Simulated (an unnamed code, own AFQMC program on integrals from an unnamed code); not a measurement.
**BSiH+ (doublet): quantum Monte Carlo beside coupled cluster, cc-pVDZ**

Aim: compute BSiH+ (doublet) with auxiliary-field quantum Monte Carlo on the same integrals as coupled cluster, and set the energies side by side.

Computed with the unnamed code, Gaussian basis, and an in-house AFQMC program on its integrals; all values are calculated. Level: cc-pVDZ, frozen cores.

Plan: Full CI; PBE (unrestricted); r2SCAN (unrestricted); PBE0 (unrestricted); B3LYP (unrestricted); CCSD(T) on UHF; wB97M-V (unrestricted); B2PLYP (unrestricted); CCSDT(Q) on UHF; CCSDTQ on UHF; CCSD(T) on UHF; CCSD(T) on UHF; PBE (unrestricted); r2SCAN (unrestricted); PBE0 (unrestricted); B3LYP (unrestricted); wB97M-V (unrestricted); B2PLYP (unrestricted); Phaseless AFQMC, CISD trial on UHF; Phaseless AFQMC, single-determinant trial on UHF; Phaseless AFQMC, single-determinant trial on UHF; CCSD(T) on ROHF; Full CI; Full CI (quartet); CCSDT(Q) on ROHF; CCSDTQ on ROHF; Phaseless AFQMC, CISD trial on ROHF; Phaseless AFQMC, single-determinant trial on ROHF; Free-projection AFQMC, CISD trial on ROHF.

6 further runs of the same task are left out: 6 that didn't finish.

## (1) The geometry

The geometry is a PBE0/def2-TZVP stationary point (not a proven minimum) of the parent state, kept for this charge and spin.

3 atoms, charge 1, spin multiplicity 2.

Atoms are counted from 1 here; the program's logs count them from 0.

Bond lengths: Si1–B2 1.895 Å, B2–H3 1.186 Å. Angles: Si1–B2–H3 180.0°.

## (2) Full CI

Input file in.yaml:

```yaml
crystal:
  periodic: [false, false, false]
  atoms:
    - {symbol: Si, position_ang: [0.000000, 0.000000, 1.658754]}
    - {symbol: B, position_ang: [0.000000, 0.000000, -0.236394]}
    - {symbol: H, position_ang: [0.000000, 0.000000, -1.422360]}
basis:
  gaussian: {orbitals: cc-pVDZ}
total_charge: 1
magnetization: {spin_polarized: false, initial_magnetization: 1}
correlation: {method: fci, electrons: outside_noble_gas}
```

Launch:

```sh
> dft run in.yaml --threads 1 --pin off --events-out ev --progress --plain --max-ram 24576MiB --backend cuda --devices 0, --max-vram 18GiB
```

The log of the run, cut to the lines that bear on the results:

```text
Functional definition: HF
  name "HF"
  cite "Fock, Z. Phys. 61, 126 (1930) doi:10.1007/BF01340294"
  parent pbe
[...]
657 factors; integrals over basis functions are off by at most 1.7e-7 eV
[...]
mean field -8538.73219706 eV, -313.7926204814 hartree, gradient 1.7e-6 eV, S^2 0.750000; 2 other end points of the search recorded, 0 dependent functions left out
[...]
6 core orbitals not correlated: weight in the atoms' cores, before any rotation towards them, 1.000 or more for the frozen orbitals, at most 0.000 for the correlated occupied ones
reference -8538.73219706 eV, -313.7926204814 hartree; 4, 3 occupied and 27, 28 virtual orbitals, 657 factors
state -8542.79574255 eV, -313.9419530237 hartree
Total energy: -8542.79574255 eV, -313.9419530237 hartree
```

Wall time 21 s (1 × NVIDIA H100 80GB HBM3 with 1 thread of AMD EPYC 7R13 (Zen 3), shared host); peak host memory 1.5 GiB.

From the report: 35,359,296 determinants, symmetry B1.

## (3) PBE (unrestricted)

in.yaml, as its differences from that of step 2:

```diff
@@ -9,3 +9,4 @@
 total_charge: 1
-magnetization: {spin_polarized: false, initial_magnetization: 1}
-correlation: {method: fci, electrons: outside_noble_gas}
+magnetization: {spin_polarized: true, initial_magnetization: 1}
+hamiltonian: {xc: {name: PBE}}
+output: {orbitals: {seedname: orbitals}}
```

Launch:

```sh
> dft run in.yaml --threads 1 --pin off --events-out ev --progress --plain --max-ram 8192MiB --backend cpu
```

The log of the run, cut to the lines that bear on the results:

```text
Functional definition: PBE
  name "PBE"
  cite "Perdew, Burke & Ernzerhof, Phys. Rev. Lett. 77, 3865 (1996) doi:10.1103/PhysRevLett.77.3865"
  parent pbe
[...]
450 factors; their error is unknown
[...]
mean field -8552.09340669 eV, -314.2836358786 hartree, gradient 1.8e-5 eV, S^2 0.927117; 14 other end points of the search recorded, 0 dependent functions left out
reference -8552.09343505 eV, -314.2836369209 hartree; 10, 9 occupied and 27, 28 virtual orbitals, 450 factors
Total energy: -8552.09343505 eV, -314.2836369209 hartree
```

Run time: 3.2 s. Hardware: 1 thread of AMD EPYC 7R13 (Zen 3), shared host; peak memory 1.5 GiB.

From the report: ⟨S²⟩ of the determinant 0.927 (pure doublet: 0.75).

## (4) r2SCAN (unrestricted)

in.yaml, as its differences from that of step 3:

```diff
@@ -10,3 +10,2 @@
 magnetization: {spin_polarized: true, initial_magnetization: 1}
-hamiltonian: {xc: {name: PBE}}
-output: {orbitals: {seedname: orbitals}}
+hamiltonian: {xc: {name: r2SCAN}}
```

Launched as before.

The log of the run, cut to the lines that bear on the results:

```text
Functional definition: r2SCAN
  name "r2SCAN"
  cite "Furness, Kaplan, Ning, Perdew & Sun, J. Phys. Chem. Lett. 11, 8208 (2020) doi:10.1021/acs.jpclett.0c02405"
  cite "Furness, Kaplan, Ning, Perdew & Sun, J. Phys. Chem. Lett. 11, 9248 (2020) doi:10.1021/acs.jpclett.0c03077"
  parent r2scan
[...]
450 factors; their error is unknown
[...]
mean field -8556.02030178 eV, -314.4279466117 hartree, gradient 6.4e-5 eV, S^2 1.185881; 13 other end points of the search recorded, 0 dependent functions left out
reference -8556.02031173 eV, -314.4279469774 hartree; 10, 9 occupied and 27, 28 virtual orbitals, 450 factors
Total energy: -8556.02031173 eV, -314.4279469774 hartree
```

It took 6.5 s on 1 thread of AMD EPYC 7R13 (Zen 3), shared host; peak memory 1.5 GiB.

From the report: ⟨S²⟩ of the determinant 1.186 (pure doublet: 0.75).

## (5) PBE0 (unrestricted)

in.yaml, as its differences from that of step 4:

```diff
@@ -10,2 +10,3 @@
 magnetization: {spin_polarized: true, initial_magnetization: 1}
-hamiltonian: {xc: {name: r2SCAN}}
+hamiltonian: {xc: {name: PBE0}}
+output: {orbitals: {seedname: orbitals}}
```

The command is unchanged.

The log of the run, cut to the lines that bear on the results:

```text
Functional definition: PBE0
  name "PBE0"
  cite "Adamo & Barone, J. Chem. Phys. 110, 6158 (1999) doi:10.1063/1.478522"
  cite "Perdew, Burke & Ernzerhof, Phys. Rev. Lett. 77, 3865 (1996) doi:10.1103/PhysRevLett.77.3865"
  parent pbe
[...]
362 factors; integrals over basis functions are off by at most 1.1e-3 eV
[...]
mean field -8553.04012749 eV, -314.3184272265 hartree, gradient 5.0e-6 eV, S^2 0.900232; 4 other end points of the search recorded, 0 dependent functions left out
reference -8553.04014875 eV, -314.3184280078 hartree; 10, 9 occupied and 27, 28 virtual orbitals, 362 factors
Total energy: -8553.04014875 eV, -314.3184280078 hartree
```

It took 2.1 s on 1 thread of AMD EPYC 7R13 (Zen 3), shared host; peak memory 1.5 GiB.

From the report: ⟨S²⟩ of the determinant 0.900 (pure doublet: 0.75).

## (6) B3LYP (unrestricted)

in.yaml, as its differences from that of step 5:

```diff
@@ -10,3 +10,2 @@
 magnetization: {spin_polarized: true, initial_magnetization: 1}
-hamiltonian: {xc: {name: PBE0}}
-output: {orbitals: {seedname: orbitals}}
+hamiltonian: {xc: {name: B3LYP}}
```

Launched as before.

The log of the run, cut to the lines that bear on the results:

```text
Functional definition: B3LYP
  name "B3LYP"
  cite "Stephens, Devlin, Chabalowski & Frisch, J. Phys. Chem. 98, 11623 (1994) doi:10.1021/j100096a001"
  cite "Becke, Phys. Rev. A 38, 3098 (1988) doi:10.1103/PhysRevA.38.3098"
  cite "Lee, Yang & Parr, Phys. Rev. B 37, 785 (1988) doi:10.1103/PhysRevB.37.785"
  cite "Vosko, Wilk & Nusair, Can. J. Phys. 58, 1200 (1980) doi:10.1139/p80-159"
[...]
362 factors; integrals over basis functions are off by at most 1.1e-3 eV
[...]
mean field -8558.12733314 eV, -314.5053785858 hartree, gradient 6.4e-7 eV, S^2 0.752870; 2 other end points of the search recorded, 0 dependent functions left out
reference -8558.12751282 eV, -314.5053851891 hartree; 10, 9 occupied and 27, 28 virtual orbitals, 362 factors
Total energy: -8558.12751282 eV, -314.5053851891 hartree
```

Wall time 1.4 s (1 thread of AMD EPYC 7R13 (Zen 3), shared host); peak memory 1.5 GiB.

From the report: ⟨S²⟩ of the determinant 0.753 (pure doublet: 0.75).

## (7) CCSD(T) on UHF

in.yaml, as its differences from that of step 6:

```diff
@@ -10,2 +10,2 @@
 magnetization: {spin_polarized: true, initial_magnetization: 1}
-hamiltonian: {xc: {name: B3LYP}}
+correlation: {method: ccsd_t, electrons: outside_noble_gas, hamiltonian_folder: ham}
```

Launch:

```sh
> dft run in.yaml --threads 1 --pin off --events-out ev --progress --plain --max-ram 24576MiB --backend cuda --devices 0, --max-vram 18GiB
```

The log of the run, cut to the lines that bear on the results:

```text
Functional definition: HF
  name "HF"
  cite "Fock, Z. Phys. 61, 126 (1930) doi:10.1007/BF01340294"
  parent pbe
[...]
362 factors; integrals over basis functions are off by at most 1.1e-3 eV
[...]
mean field -8538.88139819 eV, -313.7981035217 hartree, gradient 2.7e-6 eV, S^2 1.159517; 14 other end points of the search recorded, 0 dependent functions left out
[...]
reference -8538.88139819 eV, -313.7981035217 hartree; 4, 3 occupied and 27, 28 virtual orbitals, 362 factors
second order -2.68109250 eV of doubles, -0.00000000 eV of singles
cycle   1  -3.71658664 eV  change   -3.1e-3 eV  update   9.8e-3
[...]
cycle  14  -3.75880194 eV  change    2.6e-6 eV  update   3.7e-6
perturbative correction -0.10838153 eV, -0.0039829478 hartree
Total energy: -8542.74858166 eV, -313.9402198929 hartree
```

It took 14 s on 1 × NVIDIA H100 80GB HBM3 with 1 thread of AMD EPYC 7R13 (Zen 3), shared host; peak host memory 1.5 GiB.

From the report: ⟨S²⟩ of the determinant 1.160 (pure doublet: 0.75); correlation -3.8672 eV; T1 0.097; largest double amplitude 0.09.

This run also writes the integrals to the folder ham.

## (8) wB97M-V (unrestricted)

in.yaml, as its differences from that of step 7:

```diff
@@ -10,2 +10,3 @@
 magnetization: {spin_polarized: true, initial_magnetization: 1}
-correlation: {method: ccsd_t, electrons: outside_noble_gas, hamiltonian_folder: ham}
+hamiltonian: {xc: {name: wB97M-V}}
+output: {orbitals: {seedname: orbitals}}
```

Launch:

```sh
> dft run in.yaml --threads 1 --pin off --events-out ev --progress --plain --max-ram 8192MiB --backend cpu
```

The log of the run, cut to the lines that bear on the results:

```text
Functional definition: wB97M-V
  name "wB97M-V"
  cite "Mardirossian & Head-Gordon, J. Chem. Phys. 144, 214110 (2016) doi:10.1063/1.4952647"
  cite "Becke, J. Chem. Phys. 107, 8554 (1997) doi:10.1063/1.475007"
  cite "Vydrov & Van Voorhis, J. Chem. Phys. 133, 244103 (2010) doi:10.1063/1.3521275"
  # Of w^i u^j: cxij and so on, Table III.
[...]
  gx(w, u) = 1 - cx + cx01*u + cx10*w
[...]
362 factors; integrals over basis functions are off by at most 1.1e-3 eV
129 factors; integrals over basis functions are off by at most 1.6e-5 eV
[...]
mean field -8556.72944590 eV, -314.4540071771 hartree, gradient 2.5e-5 eV, S^2 0.751461; 1 other end points of the search recorded, 0 dependent functions left out
reference -8556.72947758 eV, -314.4540083414 hartree; 10, 9 occupied and 27, 28 virtual orbitals, 362 factors
Total energy: -8556.72947758 eV, -314.4540083414 hartree
```

Run time: 2.8 s. Hardware: 1 thread of AMD EPYC 7R13 (Zen 3), shared host; peak memory 1.5 GiB.

From the report: ⟨S²⟩ of the determinant 0.751 (pure doublet: 0.75).

## (9) B2PLYP (unrestricted)

in.yaml, as its differences from that of step 8:

```diff
@@ -10,3 +10,3 @@
 magnetization: {spin_polarized: true, initial_magnetization: 1}
-hamiltonian: {xc: {name: wB97M-V}}
-output: {orbitals: {seedname: orbitals}}
+hamiltonian: {xc: {name: B2PLYP}}
+correlation: {electrons: outside_noble_gas}
```

Same command.

The log of the run, cut to the lines that bear on the results:

```text
Functional definition: B2PLYP
  name "B2PLYP"
  cite "Grimme, J. Chem. Phys. 124, 034108 (2006) doi:10.1063/1.2148954"
  cite "Becke, Phys. Rev. A 38, 3098 (1988) doi:10.1103/PhysRevA.38.3098"
  cite "Lee, Yang & Parr, Phys. Rev. B 37, 785 (1988) doi:10.1103/PhysRevB.37.785"
[...]
362 factors; integrals over basis functions are off by at most 1.1e-3 eV
[...]
mean field -8552.32446154 eV, -314.2921269879 hartree, gradient 2.2e-6 eV, S^2 0.838837; 4 other end points of the search recorded, 0 dependent functions left out
6 core orbitals not correlated: weight in the atoms' cores, before any rotation towards them, 1.000 or more for the frozen orbitals, at most 0.000 for the correlated occupied ones
reference -8552.32457588 eV, -314.2921311900 hartree; 4, 3 occupied and 27, 28 virtual orbitals, 362 factors
second order -3.67906325 eV of doubles, -0.00000000 eV of singles
Total energy: -8553.31792296 eV, -314.3286360217 hartree
```

Wall time 2.3 s (1 thread of AMD EPYC 7R13 (Zen 3), shared host); peak memory 1.5 GiB.

From the report: ⟨S²⟩ of the determinant 0.839 (pure doublet: 0.75).

## (10) CCSDT(Q) on UHF

in.yaml, as its differences from that of step 9:

```diff
@@ -10,3 +10,2 @@
 magnetization: {spin_polarized: true, initial_magnetization: 1}
-hamiltonian: {xc: {name: B2PLYP}}
-correlation: {electrons: outside_noble_gas}
+correlation: {method: ccsdt_q, electrons: outside_noble_gas}
```

Launch:

```sh
> dft run in.yaml --threads 1 --pin off --events-out ev --progress --plain --max-ram 24576MiB --backend cuda --devices 0, --max-vram 18GiB
```

The log of the run, cut to the lines that bear on the results:

```text
Functional definition: HF
  name "HF"
  cite "Fock, Z. Phys. 61, 126 (1930) doi:10.1007/BF01340294"
  parent pbe
[...]
657 factors; integrals over basis functions are off by at most 1.7e-7 eV
[...]
mean field -8538.88141058 eV, -313.7981039771 hartree, gradient 2.5e-6 eV, S^2 1.159524; 13 other end points of the search recorded, 0 dependent functions left out
[...]
reference -8538.88141058 eV, -313.7981039771 hartree; 4, 3 occupied and 27, 28 virtual orbitals, 657 factors
second order -2.68110328 eV of doubles, -0.00000000 eV of singles
cycle   1  -3.29150939 eV  change   -6.1e-1 eV  update   7.8e-2
[...]
cycle  32  -3.90689454 eV  change    3.9e-7 eV  update   4.5e-7
perturbative correction -0.00566036 eV, -0.0002080143 hartree
Total energy: -8542.79396547 eV, -313.9418877175 hartree
```

It took 9.5 s on 1 × NVIDIA H100 80GB HBM3 with 1 thread of AMD EPYC 7R13 (Zen 3), shared host; peak host memory 1.5 GiB.

From the report: ⟨S²⟩ of the determinant 1.160 (pure doublet: 0.75); correlation -3.9126 eV; T1 0.111; largest double amplitude 0.11.

## (11) CCSDTQ on UHF

in.yaml, as its differences from that of step 10:

```diff
@@ -10,2 +10,2 @@
 magnetization: {spin_polarized: true, initial_magnetization: 1}
-correlation: {method: ccsdt_q, electrons: outside_noble_gas}
+correlation: {method: ccsdtq, electrons: outside_noble_gas}
```

The command is unchanged.

The log of the run, cut to the lines that bear on the results:

```text
Functional definition: HF
  name "HF"
  cite "Fock, Z. Phys. 61, 126 (1930) doi:10.1007/BF01340294"
  parent pbe
[...]
657 factors; integrals over basis functions are off by at most 1.7e-7 eV
[...]
mean field -8538.88141058 eV, -313.7981039771 hartree, gradient 2.5e-6 eV, S^2 1.159524; 13 other end points of the search recorded, 0 dependent functions left out
[...]
6 core orbitals not correlated: weight in the atoms' cores, before any rotation towards them, 1.000 or more for the frozen orbitals, at most 0.000 for the correlated occupied ones
reference -8538.88141058 eV, -313.7981039771 hartree; 4, 3 occupied and 27, 28 virtual orbitals, 657 factors
second order -2.68110328 eV of doubles, -0.00000000 eV of singles
cycle   1  -3.29150939 eV  change   -6.1e-1 eV  update   7.8e-2
[...]
cycle  36  -3.91377997 eV  change    1.0e-7 eV  update   7.0e-7
Total energy: -8542.79519055 eV, -313.9419327381 hartree
```

It took 22 s on 1 × NVIDIA H100 80GB HBM3 with 1 thread of AMD EPYC 7R13 (Zen 3), shared host; peak host memory 1.5 GiB.

From the report: ⟨S²⟩ of the determinant 1.160 (pure doublet: 0.75); correlation -3.9138 eV; T1 0.112; largest double amplitude 0.12.

## (12) CCSD(T) on UHF

in.yaml, as its differences from that of step 11:

```diff
@@ -7,5 +7,5 @@
 basis:
-  gaussian: {orbitals: cc-pVDZ}
+  gaussian: {orbitals: def2-TZVPP}
 total_charge: 1
 magnetization: {spin_polarized: true, initial_magnetization: 1}
-correlation: {method: ccsdtq, electrons: outside_noble_gas}
+correlation: {method: ccsd_t, electrons: outside_noble_gas}
```

Same command.

The log of the run, cut to the lines that bear on the results:

```text
Functional definition: HF
  name "HF"
  cite "Fock, Z. Phys. 61, 126 (1930) doi:10.1007/BF01340294"
  parent pbe
[...]
514 factors; integrals over basis functions are off by at most 1.2e-3 eV
[...]
mean field -8539.21229494 eV, -313.8102637530 hartree, gradient 5.6e-6 eV, S^2 1.183386; 13 other end points of the search recorded, 0 dependent functions left out
[...]
reference -8539.21229494 eV, -313.8102637530 hartree; 4, 3 occupied and 77, 78 virtual orbitals, 514 factors
second order -3.29912801 eV of doubles, -0.00000000 eV of singles
cycle   1  -4.30455998 eV  change   -3.0e-1 eV  update   2.6e-2
[...]
cycle  14  -4.36295089 eV  change    1.9e-6 eV  update   7.0e-6
perturbative correction -0.16024736 eV, -0.0058889818 hartree
Total energy: -8543.73549319 eV, -313.9764882227 hartree
```

Wall time 11 s (1 × NVIDIA H100 80GB HBM3 with 1 thread of AMD EPYC 7R13 (Zen 3), shared host); peak host memory 1.5 GiB.

From the report: ⟨S²⟩ of the determinant 1.183 (pure doublet: 0.75); correlation -4.5232 eV; T1 0.099; largest double amplitude 0.08.

## (13) CCSD(T) on UHF

in.yaml, as its differences from that of step 12:

```diff
@@ -7,3 +7,3 @@
 basis:
-  gaussian: {orbitals: def2-TZVPP}
+  gaussian: {orbitals: "def2-QZVPP.json"}
 total_charge: 1
```

Same command.

The log of the run, cut to the lines that bear on the results:

```text
Functional definition: HF
  name "HF"
  cite "Fock, Z. Phys. 61, 126 (1930) doi:10.1007/BF01340294"
  parent pbe
[...]
932 factors; integrals over basis functions are off by at most 9.6e-4 eV
[...]
mean field -8539.45977833 eV, -313.8193586000 hartree, gradient 2.1e-6 eV, S^2 1.188540; 12 other end points of the search recorded, 0 dependent functions left out
[...]
reference -8539.45977833 eV, -313.8193586000 hartree; 4, 3 occupied and 147, 148 virtual orbitals, 932 factors
second order -3.54622254 eV of doubles, -0.00000000 eV of singles
cycle   1  -4.48361730 eV  change   -3.8e-1 eV  update   2.8e-2
[...]
cycle  14  -4.54790430 eV  change   -6.1e-7 eV  update   8.6e-6
perturbative correction -0.17539547 eV, -0.0064456648 hartree
Total energy: -8544.18307811 eV, -313.9929366653 hartree
```

Wall time 16 s (1 × NVIDIA H100 80GB HBM3 with 1 thread of AMD EPYC 7R13 (Zen 3), shared host); peak host memory 1.5 GiB.

From the report: ⟨S²⟩ of the determinant 1.189 (pure doublet: 0.75); correlation -4.7233 eV; T1 0.100; largest double amplitude 0.08.

## (14) PBE (unrestricted)

in.yaml, as its differences from that of step 13:

```diff
@@ -7,5 +7,6 @@
 basis:
-  gaussian: {orbitals: "def2-QZVPP.json"}
+  gaussian: {orbitals: def2-TZVP}
 total_charge: 1
 magnetization: {spin_polarized: true, initial_magnetization: 1}
-correlation: {method: ccsd_t, electrons: outside_noble_gas}
+hamiltonian: {xc: {name: PBE}}
+output: {orbitals: {seedname: orbitals}}
```

Launch:

```sh
> dft run in.yaml --threads 1 --pin off --events-out ev --progress --plain --max-ram 8192MiB --backend cpu
```

The log of the run, cut to the lines that bear on the results:

```text
Functional definition: PBE
  name "PBE"
  cite "Perdew, Burke & Ernzerhof, Phys. Rev. Lett. 77, 3865 (1996) doi:10.1103/PhysRevLett.77.3865"
  parent pbe
[...]
465 factors; their error is unknown
[...]
mean field -8552.46948680 eV, -314.2974565677 hartree, gradient 2.5e-6 eV, S^2 0.925100; 14 other end points of the search recorded, 0 dependent functions left out
reference -8552.46952398 eV, -314.2974579340 hartree; 10, 9 occupied and 64, 65 virtual orbitals, 465 factors
Total energy: -8552.46952398 eV, -314.2974579340 hartree
```

It took 7 s on 1 thread of AMD EPYC 7R13 (Zen 3), shared host; peak memory 1.5 GiB.

From the report: ⟨S²⟩ of the determinant 0.925 (pure doublet: 0.75).

## (15) r2SCAN (unrestricted)

in.yaml, as its differences from that of step 14:

```diff
@@ -10,3 +10,2 @@
 magnetization: {spin_polarized: true, initial_magnetization: 1}
-hamiltonian: {xc: {name: PBE}}
-output: {orbitals: {seedname: orbitals}}
+hamiltonian: {xc: {name: r2SCAN}}
```

Same command.

The log of the run, cut to the lines that bear on the results:

```text
Functional definition: r2SCAN
  name "r2SCAN"
  cite "Furness, Kaplan, Ning, Perdew & Sun, J. Phys. Chem. Lett. 11, 8208 (2020) doi:10.1021/acs.jpclett.0c02405"
  cite "Furness, Kaplan, Ning, Perdew & Sun, J. Phys. Chem. Lett. 11, 9248 (2020) doi:10.1021/acs.jpclett.0c03077"
  parent r2scan
[...]
465 factors; their error is unknown
[...]
mean field -8556.38369997 eV, -314.4413012487 hartree, gradient 2.3e-5 eV, S^2 1.206500; 13 other end points of the search recorded, 0 dependent functions left out
reference -8556.38371422 eV, -314.4413017725 hartree; 10, 9 occupied and 64, 65 virtual orbitals, 465 factors
Total energy: -8556.38371422 eV, -314.4413017725 hartree
```

It took 13 s on 1 thread of AMD EPYC 7R13 (Zen 3), shared host; peak memory 1.5 GiB.

From the report: ⟨S²⟩ of the determinant 1.206 (pure doublet: 0.75).

## (16) PBE0 (unrestricted)

in.yaml, as its differences from that of step 15:

```diff
@@ -10,2 +10,3 @@
 magnetization: {spin_polarized: true, initial_magnetization: 1}
-hamiltonian: {xc: {name: r2SCAN}}
+hamiltonian: {xc: {name: PBE0}}
+output: {orbitals: {seedname: orbitals}}
```

Launched as before.

The log of the run, cut to the lines that bear on the results:

```text
Functional definition: PBE0
  name "PBE0"
  cite "Adamo & Barone, J. Chem. Phys. 110, 6158 (1999) doi:10.1063/1.478522"
  cite "Perdew, Burke & Ernzerhof, Phys. Rev. Lett. 77, 3865 (1996) doi:10.1103/PhysRevLett.77.3865"
  parent pbe
[...]
481 factors; their error is unknown
[...]
mean field -8553.36499593 eV, -314.3303659216 hartree, gradient 2.8e-6 eV, S^2 0.904534; 4 other end points of the search recorded, 0 dependent functions left out
reference -8553.36502408 eV, -314.3303669557 hartree; 10, 9 occupied and 64, 65 virtual orbitals, 481 factors
Total energy: -8553.36502408 eV, -314.3303669557 hartree
```

Wall time 4 s (1 thread of AMD EPYC 7R13 (Zen 3), shared host); peak memory 1.5 GiB.

From the report: ⟨S²⟩ of the determinant 0.905 (pure doublet: 0.75).

[end of part 1 of 3]
